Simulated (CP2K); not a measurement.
# C3H6O (propylene oxide): PBE/def2-SVP

Aim: the vertical singlet–triplet gap of C3H6O (propylene oxide) at PBE/def2-SVP, from 2 runs. 

The calculation is run with CP2K 2026.2.

**The experiment to reproduce.**

From NIST CCCBDB, for the gas: dipole moment 2.01 D.

The runs below are set against these values where they give the same quantity.

## 1. Starting point

The species is C3H6O (10 atoms), meant as a singlet with charge 0. As SMILES, `CC1CO1`. Geometry: relaxed at PBE0-D4/def2-TZVP.

Bond lengths: C1–C2 1.495 Å, C2–C3 1.459 Å, C2–O4 1.420 Å, C3–O4 1.418 Å, C1–H5 1.091 Å, C1–H6 1.093 Å, C1–H7 1.093 Å, C2–H8 1.090 Å, C3–H9 1.088 Å, C3–H10 1.087 Å. Some angles: C1–C2–C3 122.2°, C1–C2–O4 116.7°, C3–C2–O4 59.0°, C2–C3–O4 59.1°, C2–O4–C3 61.9°, C1–C2–H8 115.7°, C3–C2–H8 117.1°, O4–C2–H8 113.3°, C2–C1–H5 110.5°, C2–C1–H6 110.6°.

## 2. A single-point energy at PBE/def2-SVP

The input, molecule.xyz:

```xyz
10

C      0.210800     0.403200    -1.162600
C      0.448800    -0.233800     0.169000
C     -0.546800    -0.202400     1.234900
O     -0.330600    -1.380700     0.475800
H     -0.858600     0.462700    -1.372600
H      0.629100     1.412900    -1.185300
H      0.685000    -0.176600    -1.958300
H      1.492600    -0.328400     0.468200
H     -1.496300     0.297800     1.056000
H     -0.234000    -0.254600     2.274900
```

The input, job.inp:

```
&FORCE_EVAL
  METHOD QUICKSTEP
  &DFT
    BASIS_SET_FILE_NAME ./def2_svp.basis
    POTENTIAL_FILE_NAME POTENTIAL
    &QS
      METHOD GAPW
      EPS_DEFAULT 1.0E-10
    &END QS
    &MGRID
      CUTOFF 280
      REL_CUTOFF 50
      NGRIDS 4
    &END MGRID
    &POISSON
      PERIODIC NONE
      POISSON_SOLVER MULTIPOLE
    &END POISSON
    &SCF
      SCF_GUESS ATOMIC
      EPS_SCF 1.0E-07
      MAX_SCF 150
      ADDED_MOS 5
      &DIAGONALIZATION
        ALGORITHM STANDARD
      &END DIAGONALIZATION
      &MIXING
        METHOD DIRECT_P_MIXING
        ALPHA 0.4
      &END MIXING
    &END SCF
    &XC
      &XC_FUNCTIONAL
        &GGA_X_PBE
        &END GGA_X_PBE
        &GGA_C_PBE
        &END GGA_C_PBE
      &END XC_FUNCTIONAL
    &END XC
    &PRINT
      &MOMENTS
        PERIODIC F
        REFERENCE COM
        MAX_MOMENT 1
      &END MOMENTS
      &MO ON
        ENERGIES T
        OCCUPATION_NUMBERS T
        NDIGITS 6
        &EACH
          QS_SCF 0
        &END EACH
        ADD_LAST NUMERIC
      &END MO
      &LOWDIN ON
      &END LOWDIN
      &HIRSHFELD OFF
      &END HIRSHFELD
    &END PRINT
  &END DFT
  &SUBSYS
    &CELL
      ABC 10 9.8 11.2
      PERIODIC NONE
    &END CELL
    &TOPOLOGY
      COORD_FILE_NAME molecule.xyz
      COORD_FILE_FORMAT XYZ
      &CENTER_COORDINATES
      &END CENTER_COORDINATES
    &END TOPOLOGY
    &KIND C
      BASIS_SET def2-SVP
      POTENTIAL ALL
      LEBEDEV_GRID 194
      RADIAL_GRID 100
    &END KIND
    &KIND O
      BASIS_SET def2-SVP
      POTENTIAL ALL
      LEBEDEV_GRID 194
      RADIAL_GRID 100
    &END KIND
    &KIND H
      BASIS_SET def2-SVP
      POTENTIAL ALL
      LEBEDEV_GRID 194
      RADIAL_GRID 100
    &END KIND
  &END SUBSYS
&END FORCE_EVAL
&GLOBAL
  PROJECT job
  RUN_TYPE ENERGY
  PRINT_LEVEL MEDIUM
&END GLOBAL
```

Launch:

```bash
$ OMP_NUM_THREADS=1 cp2k.psmp job.inp > job.out
```

The log of the run, cut to the lines that bear on the results:

```text
CP2K| version string:                                       CP2K version 2026.2
[...]
 GLOBAL| Method name                                                        CP2K
[...]
 GLOBAL| Run type                                                         ENERGY
[...]
 DFT| Spin restricted Kohn-Sham (RKS) calculation                            RKS
 DFT| Multiplicity                                                             1
[...]
 DFT| Charge                                                                   0
[...]
 FUNCTIONAL| GGA_X_PBE:
[...]
 FUNCTIONAL| GGA_C_PBE:
[...]
 QS| Method:                                                                GAPW
[...]
 QS| Density cutoff [a.u.]:                                                140.0
[...]
 QS| Relative density cutoff [a.u.]:                                        25.0
[...]
                             - Atoms:                                         10
[...]
                             - Spherical basis functions:                     86
[...]
 Number of electrons:                                                         32
[...]
     1 P_Mix/Diag. 0.40E+00    1.1     0.55285164      -193.4186750182 -1.93E+02
[...]
    15 DIIS/Diag.  0.14E-06    1.1     0.00000006      -192.7220562549  2.27E-13
  *** SCF run converged in    15 steps ***
[...]
  Overlap energy of the core charge distribution:               0.00000565737421
  Self energy of the core charge distribution:               -168.71120383823850
  Core Hamiltonian energy:                                    -25.13195622505462
  Hartree energy:                                              59.79412083931347
  Exchange-correlation energy:                                -11.81078923391709
[...]
                     Mulliken Population Analysis
 #  Atom  Element  Kind  Atomic population                           Net charge
       1     C        1          5.938733                              0.061267
       2     C        1          6.055653                             -0.055653
       3     C        1          5.866811                              0.133189
       4     O        2          8.296270                             -0.296270
       5     H        3          0.984067                              0.015933
       6     H        3          0.969610                              0.030390
       7     H        3          0.964602                              0.035398
       8     H        3          0.977353                              0.022647
       9     H        3          0.976542                              0.023458
      10     H        3          0.970358                              0.029642
 # Total charge                             32.000000                 -0.000000
[...]
  Dipole moment [Debye]
    X=  0.4435395E+00 Y=  0.1725389E+01 Z=  0.5234848E-01  Total=      1.7822558
 ENERGY| Total FORCE_EVAL ( QS ) energy [hartree]           -192.722056254879647
[...]
```

Wall time 18 s (1 thread of Arm Neoverse V1, shared host); peak memory 0.62 GiB.

## 3. The triplet at the same level

The input, qs.inp:

```
&GLOBAL
    PROJECT qs
    RUN_TYPE ENERGY
    PRINT_LEVEL MEDIUM
&END GLOBAL
&FORCE_EVAL
    METHOD QUICKSTEP
    &DFT
        BASIS_SET_FILE_NAME ./def2_svp.basis
        POTENTIAL_FILE_NAME POTENTIAL
        CHARGE 0
        MULTIPLICITY 3
        SPIN_POLARIZED T
        &QS
            METHOD GAPW
            EPS_DEFAULT 1.0E-10
        &END QS
        &MGRID
            CUTOFF 280
            REL_CUTOFF 50
            NGRIDS 4
        &END MGRID
        &POISSON
            PERIODIC NONE
            POISSON_SOLVER MULTIPOLE
        &END POISSON
        &SCF
            SCF_GUESS ATOMIC
            EPS_SCF 1.0E-06
            MAX_SCF 40
            &OT ON
                MINIMIZER DIIS
                PRECONDITIONER FULL_ALL
            &END OT
            &OUTER_SCF
                EPS_SCF 1.0E-06
                MAX_SCF 8
            &END OUTER_SCF
        &END SCF
        &XC
            &XC_FUNCTIONAL
                &GGA_X_PBE
                &END GGA_X_PBE
                &GGA_C_PBE
                &END GGA_C_PBE
            &END XC_FUNCTIONAL
        &END XC
        &PRINT
            &MOMENTS
                PERIODIC F
                REFERENCE COM
                MAX_MOMENT 1
            &END MOMENTS
            &MO_CUBES
                NLUMO 3
                NHOMO -1
                WRITE_CUBE F
            &END MO_CUBES
            &LOWDIN ON
            &END LOWDIN
            &HIRSHFELD OFF
            &END HIRSHFELD
        &END PRINT
    &END DFT
    &SUBSYS
        &CELL
            ABC [angstrom] 10 9.8 11.2
            PERIODIC NONE
        &END CELL
        &COORD
            C      0.210800     0.403200    -1.162600
            C      0.448800    -0.233800     0.169000
            C     -0.546800    -0.202400     1.234900
            O     -0.330600    -1.380700     0.475800
            H     -0.858600     0.462700    -1.372600
            H      0.629100     1.412900    -1.185300
            H      0.685000    -0.176600    -1.958300
            H      1.492600    -0.328400     0.468200
            H     -1.496300     0.297800     1.056000
            H     -0.234000    -0.254600     2.274900
        &END COORD
        &TOPOLOGY
            &CENTER_COORDINATES
            &END CENTER_COORDINATES
        &END TOPOLOGY
        &KIND C
            BASIS_SET def2-SVP
            POTENTIAL ALL
            LEBEDEV_GRID 194
            RADIAL_GRID 100
        &END KIND
        &KIND O
            BASIS_SET def2-SVP
            POTENTIAL ALL
            LEBEDEV_GRID 194
            RADIAL_GRID 100
        &END KIND
        &KIND H
            BASIS_SET def2-SVP
            POTENTIAL ALL
            LEBEDEV_GRID 194
            RADIAL_GRID 100
        &END KIND
    &END SUBSYS
&END FORCE_EVAL
```

Launch:

```bash
$ OMP_NUM_THREADS=1 cp2k.psmp -i qs.inp > qs.out 2>&1
```

The log of the run, cut to the lines that bear on the results:

```text
CP2K| version string:                                       CP2K version 2026.2
[...]
 GLOBAL| Method name                                                        CP2K
[...]
 GLOBAL| Run type                                                         ENERGY
[...]
 DFT| Spin unrestricted (spin-polarized) Kohn-Sham calculation               UKS
 DFT| Multiplicity                                                             3
[...]
 DFT| Charge                                                                   0
[...]
 FUNCTIONAL| GGA_X_PBE:
[...]
 FUNCTIONAL| GGA_C_PBE:
[...]
 QS| Method:                                                                GAPW
[...]
 QS| Density cutoff [a.u.]:                                                140.0
[...]
 QS| Relative density cutoff [a.u.]:                                        25.0
[...]
                             - Atoms:                                         10
[...]
                             - Spherical basis functions:                     86
[...]
 Number of electrons:                                                         17
[...]
     1 OT DIIS     0.15E+00    1.9     0.20045183      -177.1298091836 -1.77E+02
[...]
    29 OT DIIS     0.15E+00    2.0     0.00000098      -192.4342181812 -1.99E-09
  *** SCF run converged in    29 steps ***
[...]
  Overlap energy of the core charge distribution:               0.00000565737421
  Self energy of the core charge distribution:               -168.71120383823850
  Core Hamiltonian energy:                                    -24.94508076150252
  Hartree energy:                                              59.80795791143672
  Exchange-correlation energy:                                -11.75600514871956
[...]
  Dipole moment [Debye]
    X= -0.1323099E+00 Y= -0.4439500E+00 Z= -0.1849388E+00  Total=      0.4987984
[...]
 WARNING : did not converge in ot_eigensolver
 number of iterations          299  exceeded maximum
 current gradient / target gradient   7.5388363652169994E-004  /    1.0000000000000001E-005
[...]
 WARNING : did not converge in ot_eigensolver
 number of iterations          299  exceeded maximum
 current gradient / target gradient   2.9392706529389332E-004  /    1.0000000000000001E-005
[...]
 HOMO - LUMO gap [eV] :    0.469005
 ENERGY| Total FORCE_EVAL ( QS ) energy [hartree]           -192.434218181167523
[...]
```

It took 2.4 min on 1 thread of Arm Neoverse V1, shared host; peak memory 0.77 GiB.

## 4. What came out

At PBE/def2-SVP:

| quantity | value |
| --- | --- |
| singlet: total energy | -192.72206 Eh |
| singlet: dipole moment | 1.78 D |
| singlet: HOMO energy | -5.82 eV |
| singlet: LUMO energy | 1.36 eV |
| singlet: HOMO–LUMO gap | 7.18 eV |
| triplet: total energy | -192.43422 Eh |
| triplet: dipole moment | 0.50 D |
| triplet: HOMO energy (highest over α and β) | 0.95 eV |
| triplet: ⟨S²⟩ | 2.003 |
| vertical energy of the triplet above the singlet | 7.832 eV |

What this shows: At this shape the triplet lies 7.83 eV (756 kJ/mol) above the singlet. At PBE/def2-SVP: Experiment gives 2.01 D for the dipole moment (NIST CCCBDB), so the computed value is 0.23 D (11 %) too low.
